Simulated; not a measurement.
**CHOSi (doublet): correlated methods under varied settings at a displaced geometry (v2)**

Aim: run CHOSi (doublet) at one geometry under a spread of methods and options, and see what each costs and gives.

Program: an electronic-structure code, Gaussian basis. Level of theory: the settings change from run to run. These are calculated values, not measurements.

25 further runs of the same task are left out: 15 that didn't finish, 10 set aside as unsound or not needed. Runs told in other sessions of the task aren't counted.

## (1) The geometry

The geometry is a PBE0/def2-TZVP stationary point (not a proven minimum) with its atoms shifted at random (size 0.100 Å).

4 atoms, charge 0, spin multiplicity 2.

Atoms are counted from 1 here; the program's logs count them from 0.

Bond lengths: C1–Si2 1.732 Å, C1–H4 1.054 Å, Si2–O3 1.527 Å. Angles: Si2–C1–H4 126.1°, C1–Si2–O3 153.6°.

## (2) CCSD on ROHF/cc-pVDZ

in.yaml

```yaml
crystal:
  periodic: [false, false, false]
  atoms:
    - {symbol: C, position_ang: [0.105909, -0.248476, 1.697353]}
    - {symbol: Si, position_ang: [-0.058965, 0.165477, 0.023365]}
    - {symbol: O, position_ang: [0.017655, -0.130798, -1.473150]}
    - {symbol: H, position_ang: [0.100764, 0.426177, 2.507002]}
basis:
  gaussian: {orbitals: cc-pVDZ}
magnetization: {spin_polarized: false, initial_magnetization: 1}
correlation: {method: ccsd, electrons: outside_noble_gas}
accuracy: high
output: {forces: true}
```

Started as:

```bash
$ dft run in.yaml --threads 1 --pin off --events-out ev --progress --plain --max-ram 2393MiB
```

Log, cut to the lines that bear on the results:

```text
Functional definition: HF
  name "HF"
  cite "Fock, Z. Phys. 61, 126 (1930) doi:10.1007/BF01340294"
  parent pbe
[...]
1043 factors; integrals over basis functions are off by at most 3.2e-9 eV
[...]
mean field -10941.57728603 eV, -402.0955487941 hartree, gradient 2.7e-8 eV, S^2 0.750000; 6 other end points of the search recorded, 0 dependent functions left out
[...]
determinant -10941.57728603 eV, -402.0955487941 hartree, with singles and doubles -10952.77408126 eV, -402.5070234294 hartree
determinant -10940.85304316 eV, -402.0689333597 hartree, with singles and doubles -10952.00508825 eV, -402.4787634577 hartree
determinant -10941.35863924 eV, -402.0875136728 hartree, with singles and doubles -10952.76711752 eV, -402.5067675165 hartree
determinant -10941.35863924 eV, -402.0875136728 hartree, with singles and doubles -10952.77198998 eV, -402.5069465764 hartree
determinant -10941.57728603 eV, -402.0955487941 hartree, with singles and doubles -10952.78150614 eV, -402.5072962889 hartree
unrestricted determinant -10941.99681737 eV, -402.1109662865 hartree, S^2 1.3305
7 core orbitals not correlated: weight in the atoms' cores, before any rotation towards them, 1.000 or more for the frozen orbitals, at most 0.000 for the correlated occupied ones
reference -10941.57728603 eV, -402.0955487941 hartree; 8, 7 occupied and 36, 37 virtual orbitals, 1043 factors
second order -10.69816575 eV of doubles, -0.05287160 eV of singles
cycle   1  -11.20421347 eV  change    6.6e-6 eV  update   5.1e-6
[...]
cycle  23  -11.20421647 eV  change   4.3e-10 eV  update  6.4e-10
WARN: the results are in doubt because among natural orbitals full CI differs from the method by -0.146 eV
[...]
Total energy: -10952.78150250 eV, -402.5072961548 hartree
Atom 0 at     0.105909    -0.248476     1.697353 Å, force     0.105620    -1.439541    -0.741792 eV/Å
Atom 1 at    -0.058965     0.165477     0.023365 Å, force     0.015091     0.384479     0.251555 eV/Å
Atom 2 at     0.017655    -0.130798    -1.473150 Å, force    -0.040435    -0.194314    -0.985942 eV/Å
Atom 3 at     0.100764     0.426177     2.507002 Å, force    -0.080276     1.249377     1.476179 eV/Å
Dipole moment:    -0.072208     0.328480     0.483617 e Å
In doubt: among natural orbitals full CI differs from the method by -0.146 eV
```

It took 27 s on 1 thread of Intel Xeon Platinum 8375C at 2.90GHz, shared host; peak memory 0.28 GiB.

From the report: correlation -11.2042 eV; T1 0.034; largest double amplitude 0.12. The program marks this result as in doubt; its last lines say why.

## (3) HF (UHF)/cc-pVDZ

Edit in.yaml of step 2 so:

```diff
@@ -9,5 +9,5 @@
   gaussian: {orbitals: cc-pVDZ}
-magnetization: {spin_polarized: false, initial_magnetization: 1}
-correlation: {method: ccsd, electrons: outside_noble_gas}
-accuracy: high
-output: {forces: true}
+magnetization: {spin_polarized: true, initial_magnetization: 1}
+hamiltonian: {xc: hf}
+scf: {lower_state_search: light}
+output: {forces: true, orbitals: {seedname: orbitals}}
```

Same command.

Log, cut to the lines that bear on the results:

```text
Functional definition: HF
  name "HF"
  cite "Fock, Z. Phys. 61, 126 (1930) doi:10.1007/BF01340294"
  parent pbe
[...]
490 factors; integrals over basis functions are off by at most 6.1e-4 eV
[...]
mean field -10941.99669263 eV, -402.1109617023 hartree, gradient 3.8e-5 eV, S^2 1.330476; 6 other end points of the search recorded, 0 dependent functions left out
[...]
reference -10941.99669263 eV, -402.1109617023 hartree; 15, 14 occupied and 36, 37 virtual orbitals, 490 factors
Total energy: -10941.99669263 eV, -402.1109617023 hartree
Atom 0 at     0.105909    -0.248476     1.697353 Å, force     0.302488    -1.472359     0.175362 eV/Å
Atom 1 at    -0.058965     0.165477     0.023365 Å, force    -0.312399     1.164596    -2.143887 eV/Å
Atom 2 at     0.017655    -0.130798    -1.473150 Å, force     0.063845    -0.425968     0.799902 eV/Å
Atom 3 at     0.100764     0.426177     2.507002 Å, force    -0.053934     0.733731     1.168622 eV/Å
Dipole moment:    -0.043055     0.224237     0.799413 e Å
```

Run time: 2.5 s. Hardware: 1 thread of Intel Xeon Platinum 8375C at 2.90GHz, shared host.

From the report: ⟨S²⟩ of the determinant 1.330 (pure doublet: 0.75). The determinant of HF (⟨S²⟩ 1.33) is far from a pure spin state, so its energy mixes those of several spin states; that is harmless only where they are near-degenerate.

## (4) CCSDT on UHF/6-31G

Edit in.yaml of step 3 so:

```diff
@@ -8,6 +8,5 @@
 basis:
-  gaussian: {orbitals: cc-pVDZ}
+  gaussian: {orbitals: 6-31G}
 magnetization: {spin_polarized: true, initial_magnetization: 1}
-hamiltonian: {xc: hf}
-scf: {lower_state_search: light}
-output: {forces: true, orbitals: {seedname: orbitals}}
+correlation: {method: ccsdt, electrons: outside_noble_gas}
+output: {forces: true}
```

Same command.

Log, cut to the lines that bear on the results:

```text
Functional definition: HF
  name "HF"
  cite "Fock, Z. Phys. 61, 126 (1930) doi:10.1007/BF01340294"
  parent pbe
[...]
672 factors; integrals over basis functions are off by at most 6.8e-8 eV
[...]
mean field -10938.80548857 eV, -401.9936871163 hartree, gradient 5.9e-6 eV, S^2 1.673191; 15 other end points of the search recorded, 0 dependent functions left out
determinant -10938.80548857 eV, -401.9936871163 hartree, with singles and doubles -10945.87426679 eV, -402.2534599245 hartree
determinant -10938.19120081 eV, -401.9711124574 hartree, with singles and doubles -10945.85993315 eV, -402.2529331728 hartree
determinant -10938.04723435 eV, -401.9658217876 hartree, with singles and doubles -10945.27189091 eV, -402.2313230193 hartree
determinant -10936.86640489 eV, -401.9224271055 hartree, with singles and doubles -10943.60679741 eV, -402.1701319615 hartree
[...]
7 core orbitals not correlated: weight in the atoms' cores, before any rotation towards them, 1.000 or more for the frozen orbitals, at most 0.000 for the correlated occupied ones
reference -10938.19120081 eV, -401.9711124574 hartree; 8, 7 occupied and 18, 19 virtual orbitals, 672 factors
second order -7.07439745 eV of doubles, -0.00000000 eV of singles
cycle   1  -6.70819278 eV  change    3.7e-1 eV  update   1.9e-1
[...]
cycle  39  -8.19624033 eV  change   -1.7e-7 eV  update   2.1e-7
[...]
Total energy: -10946.38744114 eV, -402.2723187339 hartree
Atom 0 at     0.105909    -0.248476     1.697353 Å, force     0.257401    -1.518627     0.272197 eV/Å
Atom 1 at    -0.058965     0.165477     0.023365 Å, force    -0.493943     1.880568     3.133209 eV/Å
Atom 2 at     0.017655    -0.130798    -1.473150 Å, force     0.278279    -1.303285    -4.931361 eV/Å
Atom 3 at     0.100764     0.426177     2.507002 Å, force    -0.041737     0.941344     1.525955 eV/Å
Dipole moment:    -0.057693     0.297980     0.591947 e Å
```

It took 1.9 min on 1 thread of Intel Xeon Platinum 8375C at 2.90GHz, shared host; peak memory 0.67 GiB.

From the report: ⟨S²⟩ of the determinant 1.106 (pure doublet: 0.75); correlation -8.1962 eV; T1 0.084; largest double amplitude 0.19.

## (5) The runs in one table

 † marks a result that the program doubts.

| level | correlated | functions | energy (eV) | time |
| --- | --- | --- | --- | --- |
| CCSD on ROHF/cc-pVDZ † | outside noble gas | 51 | -10952.7815 | 27 s |
| HF (UHF)/cc-pVDZ |  | 51 | -10941.9967 | 2.5 s |
| CCSDT on UHF/6-31G | outside noble gas | 33 | -10946.3874 | 1.9 min |

## (6) Outcome

| quantity | value |
| --- | --- |
| runs | 3 |
| quickest | HF (UHF)/cc-pVDZ, 2.5 s |
| slowest | CCSDT on UHF/6-31G, 1.9 min |

In words: Total energies in different bases, with other cores or another treatment of relativity can't be set against each other. CCSDT on UHF/6-31G took 46 times as long as HF (UHF)/cc-pVDZ; the jobs differ in more than the method.
